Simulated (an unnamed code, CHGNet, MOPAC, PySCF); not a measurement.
**Ladder of methods for the lattice constant a of zinc-blende BP**

Reference value: 4.525 Å (measured, static lattice: zero-point anharmonic expansion removed; as tabulated in Mejia-Rodriguez and Trickey (2018), arXiv:1807.09216).

Task: What do MNDO semi-empirical Hartree-Fock (MOPAC), CHGNet 0.3.0, LDA, BLYP, PBE, RPBE, rVV10, r²SCAN-D4, B3LYP (VWN-RPA form), Hartree–Fock, MP2, CCSD give, and how far is each from the reference?

Result: 
```
level (code)                                 value (Å)  error (%)
----------------------------------------  ------------  ---------
MNDO semi-empirical Hartree-Fock (MOPAC)         4.338      -4.13
CHGNet 0.3.0                                     4.541      +0.35
LDA (unnamed code)                                     4.490      -0.77
BLYP (unnamed code)                                    4.595      +1.55
PBE (unnamed code)                                     4.548      +0.51
RPBE (unnamed code)                                    4.575      +1.10
rVV10 (unnamed code)                                   4.565      +0.88
r²SCAN-D4 (unnamed code)                               4.521      -0.09
B3LYP (VWN-RPA form) (unnamed code)                    4.561      +0.80
Hartree–Fock (unnamed code)                            4.584      +1.30
MP2 (PySCF)                               4.487 ± 0.02      -0.84
CCSD (PySCF)                              4.509 ± 0.02      -0.35
```

Once the reference is moved by up to 0.10 % (a margin picked here for doubts on the reference and the settings) and values within 0.10 % count as equal, the nearest can be r²SCAN-D4 (-0.09 %) or CHGNet 0.3.0 (+0.35 %). CCSD (-0.35 %) can be the nearest too, since its bar of ± 0.02 Å takes in the reference. Farthest off among them: MNDO semi-empirical Hartree-Fock (MOPAC) (-4.13 %). Within 2 %: CHGNet 0.3.0, LDA, BLYP, PBE, RPBE, rVV10, r²SCAN-D4, B3LYP (VWN-RPA form), Hartree–Fock, MP2, CCSD.

A ± on a computed value is a rough bar: the spread of its extrapolation, a floor set from checks against published values, or a statistical error. MNDO semi-empirical Hartree-Fock (MOPAC): the method was fitted mainly to molecules. MNDO semi-empirical Hartree-Fock (MOPAC): the run uses a supercell at the zone centre in place of a k mesh. Cutoffs and k meshes differ between the levels. The unnamed code's density-functional and Hartree–Fock values are scalar-relativistic unless marked +SOC, with PAW data made under PBE.

Machine-learned potentials (CHGNet 0.3.0) are trained on DFT data: a solid inside that data is no test of them.

Differences are worked out from the printed values.

The unnamed code is a first-principles code.
